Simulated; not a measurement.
# C4HFS: a spread of methods and bases

Aim: run C4HFS under a spread of inputs, and see what each costs and gives.

The runs use an electronic-structure code, Gaussian basis; the settings change from run to run.

### 1 The geometry

The structure was relaxed beforehand with PBE0-D4 in a triple-zeta def2 set.

SMILES `FC1=C=C=CS1`, 7 atoms, charge 0, spin multiplicity 1.

Atoms are counted from 1 here; the program's logs count them from 0.

Bond lengths: F1–C2 1.324 Å, C2–C3 1.353 Å, C2–S6 1.753 Å, C3–C4 1.278 Å, C4–C5 1.332 Å, C5–S6 1.755 Å, C5–H7 1.075 Å. Angles: F1–C2–C3 129.3°, F1–C2–S6 116.3°, C3–C2–S6 114.4°, C2–C3–C4 101.8°, C3–C4–C5 133.9°, C4–C5–S6 99.0°, C4–C5–H7 137.3°, S6–C5–H7 123.7°, C2–S6–C5 91.0°.

Geometry (Å):

```
F    -0.3625   -1.4520    1.9784
C    -0.1461   -0.8294    0.8297
C     0.0938   -1.3507   -0.3959
C     0.2226   -0.2965   -1.1067
C     0.1620    1.0075   -0.8428
S    -0.1687    0.9231    0.8788
H     0.2599    1.9300   -1.3871
```

### 2 CAM-B3LYP/STO-3G

Set apart from the defaults: charge +1, multiplicity 2, a point charge of -1.00 e beside it, D3(BJ) dispersion.

in.yaml

```yaml
crystal:
  periodic: [false, false, false]
  atoms:
    - {symbol: F, position_ang: [-0.362500, -1.451982, 1.978409]}
    - {symbol: C, position_ang: [-0.146057, -0.829411, 0.829691]}
    - {symbol: C, position_ang: [0.093753, -1.350686, -0.395882]}
    - {symbol: C, position_ang: [0.222636, -0.296480, -1.106669]}
    - {symbol: C, position_ang: [0.162025, 1.007527, -0.842825]}
    - {symbol: S, position_ang: [-0.168695, 0.923065, 0.878754]}
    - {symbol: H, position_ang: [0.259938, 1.929965, -1.387080]}
basis:
  gaussian: {orbitals: STO-3G, point_charges: [{charge: -1.00, position_ang: [5.023, -0.033, -0.347]}]}
total_charge: 1
magnetization: {spin_polarized: true, initial_magnetization: 1}
hamiltonian: {xc: {name: CAM-B3LYP}, dispersion: d3bj}
output: {forces: true}
```

On the command line:

```
$ dft run in.yaml --threads 2 --pin off --events-out ev --progress --plain --max-ram 4352MiB
```

Log:

```text
Functional definition: CAM-B3LYP
  name "CAM-B3LYP"
  cite "Yanai, Tew & Handy, Chem. Phys. Lett. 393, 51 (2004) doi:10.1016/j.cplett.2004.06.011"
  cite "Iikura, Tsuneda, Yanai & Hirao, J. Chem. Phys. 115, 3540 (2001) doi:10.1063/1.1383587"
  cite "Becke, Phys. Rev. A 38, 3098 (1988) doi:10.1103/PhysRevA.38.3098"
  cite "Lee, Yang & Parr, Phys. Rev. B 37, 785 (1988) doi:10.1103/PhysRevB.37.785"
  cite "Vosko, Wilk & Nusair, Can. J. Phys. 58, 1200 (1980) doi:10.1139/p80-159"
  parameter alpha = 0.19
  parameter beta = 0.46
  parameter omega = 0.33/bohr
  parameter ac = 0.81
  # Exact exchange under (alpha + beta erf(omega r))/r, Becke's under what is left of 1/r.
  exchange = (1 - alpha - beta)*b88_x + beta*b88_x_sr(omega) + alpha*exact_x + beta*exact_x_lr(omega)
  correlation = (1 - ac)*vwn5_c + ac*lyp_c
467 factors; integrals over basis functions are off by at most 4.6e-5 eV
158 factors; integrals over basis functions are off by at most 2.4e-6 eV
mean field evaluation 1: about -17487.1444 eV, gradient 2.3e1 eV
mean field evaluation 2: about -17477.8522 eV, gradient 4.9e1 eV
mean field evaluation 4: about -17491.1528 eV, gradient 3.1e0 eV
mean field evaluation 8: about -17491.1656 eV, gradient 3.2e-1 eV
mean field evaluation 16: about -17491.3012 eV, gradient 1.3e-1 eV
mean field evaluation 32: about -17490.3109 eV, gradient 6.0e0 eV
mean field -17491.30245485 eV, -642.7935091851 hartree, gradient 3.7e-5 eV, S^2 1.153119; 5 other end points of the search recorded, 0 dependent functions left out
the calculation of the forces begins
reference -17491.30252339 eV, -642.7935117038 hartree; 25, 24 occupied and 10, 11 virtual orbitals, 467 factors
Total energy: -17491.45602347 eV, -642.7991527279 hartree
Atom 0 at    -0.362500    -1.451982     1.978409 Å, force     0.028832    -0.371517     0.101646 eV/Å
Atom 1 at    -0.146057    -0.829411     0.829691 Å, force    -0.970184     0.320325     5.439971 eV/Å
Atom 2 at     0.093753    -1.350686    -0.395882 Å, force     0.672068    -2.479166    -3.415453 eV/Å
Atom 3 at     0.222636    -0.296480    -1.106669 Å, force     1.158071    -2.727881    -5.226259 eV/Å
Atom 4 at     0.162025     1.007527    -0.842825 Å, force    -0.265983     1.335905     1.644890 eV/Å
Atom 5 at    -0.168695     0.923065     0.878754 Å, force    -0.299182     2.994392     2.108443 eV/Å
Atom 6 at     0.259938     1.929965    -1.387080 Å, force     0.172317     0.903619    -0.689538 eV/Å
Dipole moment:     0.089865     0.296273    -0.286277 e Å
```

It took 3.9 s on 2 threads of Arm Neoverse V1, shared host.

Largest force 6.008 eV/Å, ⟨S²⟩ 1.153. The spin excess of 0.40 shows a contaminated determinant.

### 3 rPW86-PBE/aug-cc-pVDZ

This run has atoms shaken by 0.08 Å.

in.yaml

```yaml
crystal:
  periodic: [false, false, false]
  atoms:
    - {symbol: F, position_ang: [-0.253482, -1.543480, 2.019538]}
    - {symbol: C, position_ang: [-0.066984, -0.753138, 0.857168]}
    - {symbol: C, position_ang: [0.229393, -1.445739, -0.460957]}
    - {symbol: C, position_ang: [0.396304, -0.125793, -1.139033]}
    - {symbol: C, position_ang: [0.246865, 1.106316, -0.937876]}
    - {symbol: S, position_ang: [-0.158118, 1.036711, 0.919260]}
    - {symbol: H, position_ang: [0.302051, 1.998907, -1.588385]}
basis:
  gaussian: {orbitals: aug-cc-pVDZ}
hamiltonian: {xc: {name: rPW86-PBE}}
```

Launched as before.

Log:

```text
Functional definition: rPW86-PBE
  name "rPW86-PBE"
  cite "Murray, Lee & Langreth, J. Chem. Theory Comput. 5, 2754 (2009) doi:10.1021/ct900365q"
  cite "Perdew, Burke & Ernzerhof, Phys. Rev. Lett. 77, 3865 (1996) doi:10.1103/PhysRevLett.77.3865"
  parent pbe
  exchange = rpw86_x
  correlation = pbe_c
1478 factors; their error is unknown
mean field evaluation 1: about -17713.9997 eV, gradient 8.2e1 eV
mean field evaluation 2: about -17511.9804 eV, gradient 2.5e2 eV
mean field evaluation 4: about -17716.5120 eV, gradient 7.8e1 eV
mean field evaluation 8: about -17733.5957 eV, gradient 9.9e0 eV
mean field evaluation 16: about -17733.8417 eV, gradient 9.4e-2 eV
mean field evaluation 32: about -17730.7251 eV, gradient 1.1e1 eV
mean field -17733.84176719 eV, -651.7066645146 hartree, gradient 8.8e-6 eV, S^2 0.000000; 2 other end points of the search recorded, 0 dependent functions left out
reference -17733.84191891 eV, -651.7066700901 hartree; 25, 25 occupied and 126, 126 virtual orbitals, 1478 factors
Total energy: -17733.84191891 eV, -651.7066700901 hartree
```

Run time: 9.5 s. Hardware: 2 threads of Arm Neoverse V1, shared host.

### 4 B2GP-PLYP/def2-mTZVPP

This run has density fitting with cc-pVTZ-jkfit, finite nuclei.

in.yaml

```yaml
crystal:
  periodic: [false, false, false]
  atoms:
    - {symbol: F, position_ang: [-0.362500, -1.451982, 1.978409]}
    - {symbol: C, position_ang: [-0.146057, -0.829411, 0.829691]}
    - {symbol: C, position_ang: [0.093753, -1.350686, -0.395882]}
    - {symbol: C, position_ang: [0.222636, -0.296480, -1.106669]}
    - {symbol: C, position_ang: [0.162025, 1.007527, -0.842825]}
    - {symbol: S, position_ang: [-0.168695, 0.923065, 0.878754]}
    - {symbol: H, position_ang: [0.259938, 1.929965, -1.387080]}
basis:
  gaussian: {orbitals: def2-mTZVPP, fitting: {mean_field: cc-pVTZ-jkfit}, nuclear_model: gaussian}
hamiltonian: {xc: {name: B2GP-PLYP}}
output: {forces: true}
```

Launched as before.

Log:

```text
Functional definition: B2GP-PLYP
  name "B2GP-PLYP"
  cite "Karton, Tarnopolsky, Lamère, Schatz & Martin, J. Phys. Chem. A 112, 12868 (2008) doi:10.1021/jp801805p"
  cite "Becke, Phys. Rev. A 38, 3098 (1988) doi:10.1103/PhysRevA.38.3098"
  cite "Lee, Yang & Parr, Phys. Rev. B 37, 785 (1988) doi:10.1103/PhysRevB.37.785"
  parameter a = 0.65
  parameter c = 0.36
  exchange = (1 - a)*b88_x + a*exact_x
  correlation = (1 - c)*lyp_c + c*(mp2_os + mp2_ss)
546 factors; integrals over basis functions are off by at most 2.2e-1 eV
mean field evaluation 1: about -17685.9796 eV, gradient 4.3e1 eV
mean field evaluation 2: about -17685.9785 eV, gradient 4.3e1 eV
mean field evaluation 4: about -17690.3840 eV, gradient 5.7e0 eV
mean field evaluation 8: about -17690.4847 eV, gradient 1.2e-1 eV
mean field evaluation 16: about -17690.4848 eV, gradient 7.3e-4 eV
mean field -17690.48475211 eV, -650.1133235988 hartree, gradient 4.9e-6 eV, S^2 0.000000; 0 other end points of the search recorded, 0 dependent functions left out; unrestricted orbitals would lower it
10 core orbitals not correlated: weight in the atoms' cores, before any rotation towards them, 1.000 or more for the frozen orbitals, at most 0.000 for the correlated occupied ones
reference -17690.48485714 eV, -650.1133274587 hartree; 15, 15 occupied and 107, 107 virtual orbitals, 546 factors
second order -28.88565072 eV of doubles, -0.00000000 eV of singles
the calculation of the forces begins
Total energy: -17700.88369140 eV, -650.4954775692 hartree
Atom 0 at    -0.362500    -1.451982     1.978409 Å, force    -0.082698    -0.200267     0.437557 eV/Å
Atom 1 at    -0.146057    -0.829411     0.829691 Å, force     0.028684    -0.304843    -0.137264 eV/Å
Atom 2 at     0.093753    -1.350686    -0.395882 Å, force    -0.002261     0.104541     0.007501 eV/Å
Atom 3 at     0.222636    -0.296480    -1.106669 Å, force     0.128846    -0.273942    -0.658650 eV/Å
Atom 4 at     0.162025     1.007527    -0.842825 Å, force     0.071585     0.254539    -0.381051 eV/Å
Atom 5 at    -0.168695     0.923065     0.878754 Å, force    -0.132616     0.531368     0.668126 eV/Å
Atom 6 at     0.259938     1.929965    -1.387080 Å, force    -0.011540    -0.111397     0.063781 eV/Å
Dipole moment:     0.040949     0.485954    -0.231603 e Å
```

Wall time 7 s (2 threads of Arm Neoverse V1, shared host).

Largest force 0.864 eV/Å, dipole 2.59 D.

### 5 CCSD/STO-3G

Set apart from the defaults: unrestricted orbitals, correlated electrons set to all.

in.yaml, as its differences from that of step 4:

```diff
@@ -11,4 +11,5 @@
 basis:
-  gaussian: {orbitals: def2-mTZVPP, fitting: {mean_field: cc-pVTZ-jkfit}, nuclear_model: gaussian}
-hamiltonian: {xc: {name: B2GP-PLYP}}
-output: {forces: true}
+  gaussian: {orbitals: STO-3G}
+magnetization: {spin_polarized: true, initial_magnetization: 0}
+hamiltonian: {xc: {name: HF}}
+correlation: {method: ccsd, electrons: all}
```

Launched as before.

Log:

```text
Functional definition: HF
  name "HF"
  cite "Fock, Z. Phys. 61, 126 (1930) doi:10.1007/BF01340294"
  parent pbe
  exchange = exact_x
  correlation = 0
470 factors; integrals over basis functions are off by at most 3.5e-5 eV
mean field evaluation 1: about -17442.5820 eV, gradient 2.2e1 eV
mean field evaluation 2: about -17442.7745 eV, gradient 2.2e1 eV
mean field evaluation 4: about -17446.2766 eV, gradient 2.2e0 eV
mean field evaluation 8: about -17446.3492 eV, gradient 8.1e-2 eV
mean field evaluation 16: about -17446.6373 eV, gradient 2.0e0 eV
mean field evaluation 32: about -17448.3500 eV, gradient 2.3e-2 eV
mean field evaluation 64: about -17446.0328 eV, gradient 3.7e-3 eV
mean field evaluation 96: about -17448.3842 eV, gradient 9.7e-5 eV
mean field evaluation 128: about -17442.3880 eV, gradient 1.3e1 eV
mean field evaluation 160: about -17446.0328 eV, gradient 1.0e-3 eV
mean field evaluation 192: about -17447.2014 eV, gradient 1.7e0 eV
mean field evaluation 224: about -17447.1675 eV, gradient 1.0e0 eV
mean field evaluation 256: about -17447.6401 eV, gradient 1.8e0 eV
mean field evaluation 288: about -17445.9417 eV, gradient 1.1e0 eV
mean field evaluation 320: about -17448.3323 eV, gradient 4.4e-3 eV
mean field evaluation 352: about -17445.3528 eV, gradient 1.2e1 eV
mean field evaluation 384: about -17444.1350 eV, gradient 8.2e-1 eV
mean field evaluation 416: about -17444.0142 eV, gradient 1.5e-1 eV
mean field evaluation 448: about -17440.7747 eV, gradient 3.6e-1 eV
mean field -17448.33228434 eV, -641.2143845451 hartree, gradient 2.3e-6 eV, S^2 1.617934; 9 other end points of the search recorded, 0 dependent functions left out
determinant -17448.33228434 eV, -641.2143845451 hartree, with singles and doubles -17456.12047866 eV, -641.5005954075 hartree
determinant -17446.03283614 eV, -641.1298813825 hartree, with singles and doubles -17453.71433346 eV, -641.4121712022 hartree
determinant -17446.34586360 eV, -641.1413849294 hartree, with singles and doubles -17456.53551895 eV, -641.5158478568 hartree
reference -17448.33228434 eV, -641.2143845451 hartree; 25, 25 occupied and 10, 10 virtual orbitals, 470 factors
second order -5.45531208 eV of doubles, -0.00000000 eV of singles
cycle   1  -7.80495889 eV  change   -1.7e-2 eV  update   1.6e-2
cycle   2  -7.83452130 eV  change   -3.0e-2 eV  update   1.4e-2
cycle   3  -7.89933412 eV  change   -6.5e-2 eV  update   1.2e-2
cycle   4  -7.94485583 eV  change   -4.6e-2 eV  update   7.7e-3
cycle   5  -7.99916696 eV  change   -5.4e-2 eV  update   4.8e-3
cycle   6  -8.01842255 eV  change   -1.9e-2 eV  update   2.2e-3
cycle   7  -8.02002550 eV  change   -1.6e-3 eV  update   1.3e-3
cycle   8  -8.01473231 eV  change    5.3e-3 eV  update   8.9e-4
cycle   9  -8.01292917 eV  change    1.8e-3 eV  update   3.8e-4
cycle  10  -8.01235422 eV  change    5.7e-4 eV  update   1.8e-4
cycle  11  -8.01211136 eV  change    2.4e-4 eV  update   9.2e-5
cycle  12  -8.01211263 eV  change   -1.3e-6 eV  update   2.9e-5
WARN: the results are in doubt because among natural orbitals full CI differs from the method by -0.308 eV
Total energy: -17456.34439697 eV, -641.5088242534 hartree
In doubt: among natural orbitals full CI differs from the method by -0.308 eV
```

Run time: 4.6 s. Hardware: 2 threads of Arm Neoverse V1, shared host.

⟨S²⟩ 1.618, T1 0.053 (high: a single determinant is a poor start). The spin excess of 1.62 shows a contaminated determinant. The log holds a warning on this run.

[end of part 1 of 2]
